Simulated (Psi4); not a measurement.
**HF/3-21G run of ClF (chlorine monofluoride)**

Aim: the vertical singlet–triplet gap of ClF (chlorine monofluoride) at HF/3-21G, from 2 runs. 

The results are computed with Psi4 1.11.

5 further runs of the same task are left out: 4 that didn't finish, 1 set aside as unsound or not needed.

**What was measured.**

From NIST CCCBDB, for the gas: dipole moment 0.88 D.

How close the calculation comes is told below.

### Step 1. The structure to begin with

ClF has 2 atoms, charge 0, and is taken as a singlet. As SMILES, `FCl`. Geometry: relaxed at PBE0-D4/def2-TZVP.

Bond lengths: F1–Cl2 1.620 Å.

### Step 2. Energy and forces at HF/3-21G

clf.dat reads:

```
memory 2200 MB

molecule {
  0 1
  F      0.000000     0.000000     0.031290
  Cl     0.000000     0.000000     1.650960
  symmetry c1
}

set globals {
  basis         3-21G
  reference     rhf
  puream        true
  e_convergence 1e-09
  d_convergence 1e-08
  scf_type      pk
}

e, wfn = gradient('hf', return_wfn=True)
oeprop(wfn, 'MULLIKEN_CHARGES', 'MAYER_INDICES', 'QUADRUPOLE', title='HF')
```

The run is started by

```
$ psi4 -n 1 clf.dat clf.out
```

clf.out:

```text
[...]
  Running in c1 symmetry.
[...]
  Nuclear repulsion =   49.988030421326577
[...]
  Multiplicity = 1
[...]
  Nalpha       = 13
  Nbeta        = 13
[...]
    Number of basis functions: 22
[...]
   @RHF iter   1:  -556.08443927207259   -3.18607e-01   7.86639e-03 ADIIS/DIIS
[...]
   @RHF iter   9:  -556.10237774707275    1.13687e-13   3.68348e-09 DIIS
[...]
    Orbital Energies [Eh]
    ---------------------
    Doubly Occupied:
       1A   -104.187956     2A    -26.213588     3A    -10.580824
       4A     -8.044728     5A     -8.039289     6A     -8.039289
       7A     -1.627161     8A     -1.098062     9A     -0.707116
      10A     -0.707116    11A     -0.661310    12A     -0.488397
      13A     -0.488397
[...]
  @RHF Final Energy:  -556.10237774707275
   => Energetics <=
    Nuclear Repulsion Energy =             49.9880304213265774
    One-Electron Energy =                -870.4143454500240296
    Two-Electron Energy =                 264.3239372816246942
    Total Energy =                       -556.1023777470727509
[...]
  -Total Gradient:
     Atom            X                  Y                   Z
    ------   -----------------  -----------------  -----------------
       1        0.000000000000     0.000000000000     0.055013385868
       2       -0.000000000000    -0.000000000000    -0.055013385867
[...]
 Multipole Moments:
 ------------------------------------------------------------------------------------
     Multipole            Electronic (a.u.)      Nuclear  (a.u.)        Total (a.u.)
 ------------------------------------------------------------------------------------
 L = 1.  Multiply by 2.5417464519 to convert [e a0] to [Debye]
 Dipole X            :          0.0000000            0.0000000            0.0000000
 Dipole Y            :          0.0000000            0.0000000            0.0000000
 Dipole Z            :         -0.0080635            0.4680760            0.4600125
 Magnitude           :                                                    0.4600125
 L = 2.  Multiply by 1.3450342976 to convert [e a0^2] to [Debye ang]
 Quadrupole XX       :        -12.7245979            0.0000000          -12.7245979
 Quadrupole XY       :         -0.0000000            0.0000000           -0.0000000
[...]
  Mulliken Charges: (a.u.)
   Center  Symbol    Alpha    Beta     Spin     Total
       1     F     4.67085  4.67085  0.00000 -0.34171
       2    CL     8.32915  8.32915  0.00000  0.34171
   Total alpha = 13.00000, Total beta = 13.00000, Total charge =  0.00000
  Mayer Bond Indices:
[...]
```

Wall time 4.8 s (1 thread of Intel Xeon at 2.50GHz (Skylake/Cascade Lake), shared host); peak memory 0.18 GiB.

### Step 3. The triplet: a single-point energy at UHF/3-21G

calc.in reads:

```
memory 2.2 GB

molecule {
  0 3
  F      0.00000000     0.00000000     0.05912953
  Cl     0.00000000     0.00000000     3.11986224
  units au
  symmetry c1
  no_reorient
  no_com
}

set {
  basis         3-21G
  reference     uhf
  puream        true
  e_convergence 1e-09
  d_convergence 1e-08
  scf_type      pk
  maxiter       100
}

energy('scf')
print_variables()
```

The run is started by

```
$ psi4 -n 1 calc.in calc.out
```

calc.out:

```text
[...]
  Running in c1 symmetry.
[...]
  Nuclear repulsion =   49.988030480453162
[...]
  Multiplicity = 3
[...]
  Nalpha       = 14
  Nbeta        = 12
[...]
    Number of basis functions: 22
[...]
   @UHF iter   1:  -555.93976570908649   -1.73934e-01   1.06989e-02 DIIS/ADIIS
[...]
   @UHF iter  15:  -555.97022318099550   -1.13687e-13   3.66759e-10 DIIS
[...]
   @S^2 Observed:                2.006911744E+00
[...]
    Orbital Energies [Eh]
    ---------------------
    Alpha Occupied:
       1A   -104.189787     2A    -26.158216     3A    -10.588379
       4A     -8.063748     5A     -8.055063     6A     -8.040918
       7A     -1.648849     8A     -1.174227     9A     -0.785135
      10A     -0.715241    11A     -0.686372    12A     -0.557231
      13A     -0.510029    14A     -0.361507
    Alpha Virtual:
      15A      0.611303    16A      0.706137    17A      0.715407
      18A      0.742346    19A      2.214044    20A      2.232924
      21A      2.329381    22A      3.582207
[...]
  @UHF Final Energy:  -555.97022318099550
   => Energetics <=
    Nuclear Repulsion Energy =             49.9880304804531619
    One-Electron Energy =                -870.7264691921774329
    Two-Electron Energy =                 264.7682155307287530
    Total Energy =                       -555.9702231809955038
  UHF NO Occupations:
  HONO-2 :   12  A 1.9983627
  HONO-1 :   13  A 1.0000000
[...]
 Multipole Moments:
 ------------------------------------------------------------------------------------
     Multipole            Electronic (a.u.)      Nuclear  (a.u.)        Total (a.u.)
 ------------------------------------------------------------------------------------
 L = 1.  Multiply by 2.5417464519 to convert [e a0] to [Debye]
 Dipole X            :         -0.0000000            0.0000000           -0.0000000
 Dipole Y            :          0.0000000            0.0000000            0.0000000
 Dipole Z            :        -53.0239597           53.5698238            0.5458642
 Magnitude           :                                                    0.5458642
[...]
```

Wall time 4.2 s (1 thread of Intel Xeon at 2.50GHz (Skylake/Cascade Lake), shared host); peak memory 0.18 GiB.

### Step 4. Results

Level: HF/3-21G.

| quantity | value |
| --- | --- |
| singlet: total energy | -556.10238 Eh |
| singlet: dipole moment | 1.17 D |
| singlet: HOMO energy | -13.29 eV |
| singlet: LUMO energy | 2.62 eV |
| singlet: HOMO–LUMO gap | 15.91 eV |
| singlet: largest force on an atom | 2.829 eV/Å |
| triplet: total energy | -555.97022 Eh |
| triplet: dipole moment | 1.39 D |
| triplet: HOMO energy (highest over α and β) | -9.84 eV |
| triplet: LUMO energy (lowest over α and β) | -1.23 eV |
| triplet: ⟨S²⟩ | 2.007 |
| vertical energy of the triplet above the singlet | 3.596 eV |

**Reading.** At this shape the triplet lies 3.60 eV (83 kcal/mol) above the singlet. The largest force (singlet) is 2.83 eV/Å: the shape isn't a stationary point for this species at this level. At HF/3-21G: Experiment gives 0.88 D for the dipole moment (NIST CCCBDB), so the computed value is 0.29 D (33 %) too high.
